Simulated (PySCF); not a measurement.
H3P, charge -1, doublet, at the geometry of the source list (a state made from the parent by changing its charge; the spin is typed, not shown lowest) (in this run its highest filled SCF level lies above zero, so its values depend strongly on the basis, on diffuse functions most of all); BLYP/aug-cc-pVDZ run with PySCF.

PySCF was given this input:
```python
from pyscf import gto, scf, dft

mol = gto.M(
    atom='''
P     0.04010000   -0.01380000    0.57480000
H    -0.47110000    1.06310000   -0.13430000
H     1.13090000   -0.12590000   -0.27450000
H    -0.69990000   -0.92340000   -0.16600000
''',
    basis='aug-cc-pvdz',
    charge=-1,
    spin=1,
    verbose=4,
)

mf = dft.UKS(mol)
mf.xc = 'blyp'
mf.kernel()
```

It wrote (shortened):

```
PySCF version 2.14.0

[INPUT] verbose = 4
[INPUT] num. atoms = 4
[INPUT] num. electrons = 19
[INPUT] charge = -1
[INPUT] spin (= nelec alpha-beta = 2S) = 1
[INPUT] symmetry False subgroup None
[INPUT] Mole.unit = angstrom
[INPUT] Symbol           X                Y                Z      unit          X                Y                Z       unit  Magmom
[INPUT]  1 P      0.040100000000  -0.013800000000   0.574800000000 AA    0.075778017595  -0.026078220519   1.086214576400 Bohr   0.0
[INPUT]  2 H     -0.471100000000   1.063100000000  -0.134300000000 AA   -0.890249977283   2.008967843025  -0.253790218529 Bohr   0.0
[INPUT]  3 H      1.130900000000  -0.125900000000  -0.274500000000 AA    2.137091274271  -0.237916519083  -0.518729821193 Bohr   0.0
[INPUT]  4 H     -0.699900000000  -0.923400000000  -0.166000000000 AA   -1.322619314583  -1.744973103423  -0.313694536678 Bohr   0.0

nuclear repulsion = 17.9624430587561
number of shells = 23
number of NR pGTOs = 83
number of NR cGTOs = 54
basis = aug-cc-pvdz
ecp = {}

******** <class 'pyscf.dft.uks.UKS'> ********
method = UKS
initial guess = minao
damping factor = 0
level_shift factor = 0
DIIS = <class 'pyscf.scf.diis.CDIIS'>
diis_start_cycle = 1
diis_space = 8
diis_damp = 0
SCF conv_tol = 1e-09
SCF conv_tol_grad = None
SCF max_cycles = 50
direct_scf = True
direct_scf_tol = 1e-13
number electrons alpha = 10  beta = 9
XC library pyscf.dft.libxc version 7.1.2
    S. Lehtola, C. Steigemann, M. J. T. Oliveira, and M. A. L. Marques,  SoftwareX 7, 1–5 (2018)
XC functionals = blyp
    A. D. Becke,  Phys. Rev. A 38, 3098 (1988)
    C. Lee, W. Yang, and R. G. Parr,  Phys. Rev. B 37, 785 (1988)
    B. Miehlich, A. Savin, H. Stoll, and H. Preuss,  Chem. Phys. Lett. 157, 200 (1989)
radial grids:
    Treutler-Ahlrichs [JCP 102, 346 (1995); DOI:10.1063/1.469408] (M4) radial grids

becke partition: Becke, JCP 88, 2547 (1988); DOI:10.1063/1.454033
pruning grids: <function nwchem_prune>
grids dens level: 3
symmetrized grids: False
atomic radii adjust function: <function treutler_atomic_radii_adjust>
small_rho_cutoff = 0
Set gradient conv threshold to 3.16228e-05
tot grids = 48608
init E= -343.021615011291

cycle= 1 E= -343.071031892383  delta_E= -0.0494  |g|= 0.13  |ddm|= 4.28
cycle= 2 E= -343.078152177141  delta_E= -0.00712  |g|= 0.159  |ddm|= 18.4
cycle= 3 E= -343.100068716928  delta_E= -0.0219  |g|= 0.0158  |ddm|= 2.54
cycle= 4 E= -343.100248854454  delta_E= -0.00018  |g|= 0.00984  |ddm|= 0.493
cycle= 5 E= -343.100337676577  delta_E= -8.88e-05  |g|= 0.00177  |ddm|= 0.434
cycle= 6 E= -343.100341692532  delta_E= -4.02e-06  |g|= 0.000157  |ddm|= 0.272
cycle= 7 E= -343.100341776269  delta_E= -8.37e-08  |g|= 2.28e-05  |ddm|= 0.0894
cycle= 8 E= -343.100341777654  delta_E= -1.38e-09  |g|= 4.73e-06  |ddm|= 0.0115
cycle= 9 E= -343.100341777696  delta_E= -4.23e-11  |g|= 6.02e-07  |ddm|= 0.0015
Extra cycle  E= -343.100341777697  delta_E= -8.53e-13  |g|= 8.13e-07  |ddm|= 5.78e-05
converged SCF energy = -343.100341777697  <S^2> = 0.75004564  2S+1 = 2.0000456
```
